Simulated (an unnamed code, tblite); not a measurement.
**How well does each level of theory give the lattice constant a of zinc-blende CuCl?**

Reference value: 5.409 Å (measured, low temperature, extrapolated to low temperature; as tabulated in arXiv:1206.3780).

| level (code) | value (Å) | difference (%) |
|---|---|---|
| GFN1-xTB (tblite) | 5.503 | +1.74 |
| PBE (unnamed code) | 5.424 | +0.28 |
| PBEsol-D3(BJ) (unnamed code) | 5.231 | -3.29 |
| LC-ωPBE (unnamed code) | 5.377 | -0.59 |
| Hartree–Fock (unnamed code) | 5.874 | +8.60 |

Once the reference is moved by up to 0.33 % (a margin picked here for doubts on the reference and the settings, and for temperature and zero-point motion) and values within 0.10 % count as equal, the nearest can be PBE (+0.28 %) or LC-ωPBE (-0.59 %). Farthest off among them: Hartree–Fock (+8.60 %). Within 1 %: PBE, LC-ωPBE.

The reference isn't brought to a static lattice, while the calculations are for one, so the differences are not the levels' errors alone. A static lattice is as a rule a little smaller than the measured one.  GFN1-xTB: the method was fitted mainly to molecules. GFN1-xTB: the run uses a supercell at the zone centre in place of a k mesh. Hartree–Fock: the cell's volume is over a tenth larger than the measured one, in the same zinc-blende structure: mainly the level's own overestimate, as it leaves out electron correlation. Cutoffs and k meshes differ between the levels. The unnamed code's density-functional and Hartree–Fock values are scalar-relativistic unless marked +SOC, with PAW data made under PBE.

Differences are worked out from the printed values.

The unnamed code is a first-principles code.
